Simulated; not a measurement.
# AlBe (doublet): wave-function methods side by side, def2-QZVPP

Aim: climb from Hartree-Fock through coupled cluster for AlBe (doublet) at one geometry and basis, and see what each rung misses.

Method: def2-QZVPP, core rule «outside noble gas», up to 6 orbitals frozen; program: unnamed code, Gaussian basis.

Plan: UHF; ROHF; CCSD(T) on UHF.

## Step 1: The geometry

The geometry is a PBE0/def2-TZVP stationary point (not a proven minimum) of the parent state, kept for this charge and spin.

2 atoms, charge 0, spin multiplicity 2.

Atoms are counted from 1 here; the program's logs count them from 0.

Bond lengths: Al1–Be2 2.117 Å.

In the tables R marks a restricted open-shell determinant and U an unrestricted one; energies count from the table's Hartree-Fock row.

## Step 2: UHF

in.yaml

```yaml
crystal:
  periodic: [false, false, false]
  atoms:
    - {symbol: Al, position_ang: [0.000000, 0.000000, 0.000000]}
    - {symbol: Be, position_ang: [0.000000, 0.000000, 2.117300]}
basis:
  gaussian: {orbitals: "def2-QZVPP.json"}
magnetization: {spin_polarized: true, initial_magnetization: 1}
hamiltonian: {xc: hf}
output: {orbitals: {seedname: orbitals}}
```

Run with:

```sh
dft run in.yaml --threads 1 --pin off --events-out ev --progress --plain --max-ram 2393MiB
```

The program printed:

```text
Functional definition: HF
  name "HF"
  cite "Fock, Z. Phys. 61, 126 (1930) doi:10.1007/BF01340294"
  parent pbe
  exchange = exact_x
  correlation = 0
619 factors; their error is unknown
mean field evaluation 1: about -6977.6120 eV, gradient 3.9e0 eV
mean field evaluation 2: about -6977.9103 eV, gradient 1.9e0 eV
mean field evaluation 4: about -6978.0046 eV, gradient 4.1e-1 eV
mean field evaluation 8: about -6978.0226 eV, gradient 2.1e-1 eV
mean field evaluation 16: about -6978.4906 eV, gradient 3.9e-1 eV
mean field evaluation 32: about -6978.5226 eV, gradient 6.6e-6 eV
mean field evaluation 64: about -6978.3012 eV, gradient 5.4e-1 eV
mean field evaluation 96: about -6977.1213 eV, gradient 4.1e0 eV
mean field evaluation 128: about -6977.9327 eV, gradient 2.8e-1 eV
mean field evaluation 160: about -6978.4402 eV, gradient 7.2e-1 eV
mean field evaluation 192: about -6978.3526 eV, gradient 1.2e0 eV
mean field evaluation 224: about -6978.1094 eV, gradient 4.1e-1 eV
mean field -6978.52256604 eV, -256.4559740896 hartree, gradient 1.6e-6 eV, S^2 1.490524; 10 other end points of the search recorded, 0 dependent functions left out
reference -6978.52256604 eV, -256.4559740896 hartree; 9, 8 occupied and 97, 98 virtual orbitals, 619 factors
Total energy: -6978.52256604 eV, -256.4559740896 hartree
```

Wall time 12 s (1 thread of Arm Neoverse N1, shared host).

From the report: ⟨S²⟩ of the determinant 1.491 (pure doublet: 0.75). The determinant is far from a pure spin state, so its energy mixes those of several spin states (harmless only where they are near-degenerate, as at dissociation).

## Step 3: ROHF

Edit in.yaml of step 2 so:

```diff
@@ -7,3 +7,3 @@
   gaussian: {orbitals: "def2-QZVPP.json"}
-magnetization: {spin_polarized: true, initial_magnetization: 1}
+magnetization: {spin_polarized: false, initial_magnetization: 1}
 hamiltonian: {xc: hf}
```

The command is unchanged.

The program printed:

```text
Functional definition: HF
  name "HF"
  cite "Fock, Z. Phys. 61, 126 (1930) doi:10.1007/BF01340294"
  parent pbe
  exchange = exact_x
  correlation = 0
619 factors; their error is unknown
mean field evaluation 1: about -6977.5712 eV, gradient 4.5e0 eV
mean field evaluation 2: about -6977.8628 eV, gradient 2.5e0 eV
mean field evaluation 4: about -6977.9303 eV, gradient 4.5e-1 eV
mean field evaluation 8: about -6977.9448 eV, gradient 1.0e-1 eV
mean field evaluation 16: about -6977.9795 eV, gradient 7.3e-5 eV
mean field evaluation 32: about -6977.9066 eV, gradient 2.3e-2 eV
mean field evaluation 64: about -6977.9603 eV, gradient 7.0e-6 eV
mean field -6977.97954708 eV, -256.4360185107 hartree, gradient 1.2e-5 eV, S^2 0.750000; 1 other end points of the search recorded, 0 dependent functions left out
reference -6977.97954708 eV, -256.4360185107 hartree; 9, 8 occupied and 97, 98 virtual orbitals, 619 factors
Total energy: -6977.97954708 eV, -256.4360185107 hartree
```

Run time: 3.6 s. Hardware: 1 thread of Arm Neoverse N1, shared host.

## Step 4: CCSD(T) on UHF

in.yaml

```yaml
crystal:
  periodic: [false, false, false]
  atoms:
    - {symbol: Al, position_ang: [0.000000, 0.000000, 0.000000]}
    - {symbol: Be, position_ang: [0.000000, 0.000000, 2.117300]}
basis:
  gaussian: {orbitals: "def2-QZVPP.json"}
magnetization: {spin_polarized: true, initial_magnetization: 1}
correlation: {method: ccsd_t, electrons: outside_noble_gas}
```

Run with:

```sh
dft run in.yaml --threads 4 --pin off --events-out ev --progress --plain --max-ram 9574MiB
```

The program printed, cut to the lines that bear on the results:

```text
Functional definition: HF
  name "HF"
  cite "Fock, Z. Phys. 61, 126 (1930) doi:10.1007/BF01340294"
  parent pbe
[...]
617 factors; integrals over basis functions are off by at most 9.1e-4 eV
[...]
mean field -6978.52277655 eV, -256.4559818255 hartree, gradient 2.8e-6 eV, S^2 1.490524; 30 other end points of the search recorded, 0 dependent functions left out
determinant -6978.52277655 eV, -256.4559818255 hartree, with singles and doubles -6981.08682818 eV, -256.5502089851 hartree
determinant -6978.49082979 eV, -256.4548078039 hartree, with singles and doubles -6981.16657197 eV, -256.5531395153 hartree
determinant -6978.46846061 eV, -256.4539857518 hartree, with singles and doubles -6981.16945342 eV, -256.5532454065 hartree
determinant -6978.05568762 eV, -256.4388166241 hartree, with singles and doubles -6981.33837198 eV, -256.5594530490 hartree
[...]
determinant -6978.49082979 eV, -256.4548078039 hartree, with singles and doubles -6981.13724359 eV, -256.5520617170 hartree
determinant -6978.46846061 eV, -256.4539857518 hartree, with singles and doubles -6981.14235062 eV, -256.5522493970 hartree
determinant -6978.05568762 eV, -256.4388166241 hartree, with singles and doubles -6981.20719099 eV, -256.5546322366 hartree
determinant -6978.00356076 eV, -256.4369009974 hartree, with singles and doubles -6980.78128793 eV, -256.5389805879 hartree
6 core orbitals not correlated: weight in the atoms' cores, before any rotation towards them, 1.000 or more for the frozen orbitals, at most 0.000 for the correlated occupied ones
reference -6978.05568762 eV, -256.4388166241 hartree; 3, 2 occupied and 97, 98 virtual orbitals, 617 factors
second order -2.45387701 eV of doubles, -0.00000000 eV of singles
cycle   1  -3.15150327 eV  change    9.0e-8 eV  update   3.2e-6
perturbative correction -0.20633083 eV, -0.0075825182 hartree
Total energy: -6981.41352173 eV, -256.5622147515 hartree
```

Run time: 35 s. Hardware: 4 threads of Arm Neoverse N1, shared host; peak memory 0.66 GiB.

From the report: ⟨S²⟩ of the determinant 0.767 (pure doublet: 0.75); correlation -3.3578 eV; T1 0.036; largest double amplitude 0.17.

## Step 5: All levels against the top one

No level here is safe as a reference; UCCSD(T) serves as a yardstick only. 

```tsv
method	energy from the lowest ROHF (kcal/mol)	from UCCSD(T) (kcal/mol)	time
ROHF	0.00	+79.19	
UMP2	-58.34	+20.85	
UCCSD	-74.43	+4.76	
UCCSD(T)	-79.19	0	35 s
```

Left out of the table: UHF (another determinant or state than the rows shown).

## Step 6: Summary of results

```
                    quantity            value
UCCSD(T) from the ROHF energy       -3.4340 eV
          UMP2 from UCCSD(T)  +20.85 kcal/mol
```

What this shows: Coupled cluster took another determinant than the lowest Hartree-Fock one. Warnings: spin contamination; coupled cluster took another determinant than the lowest.
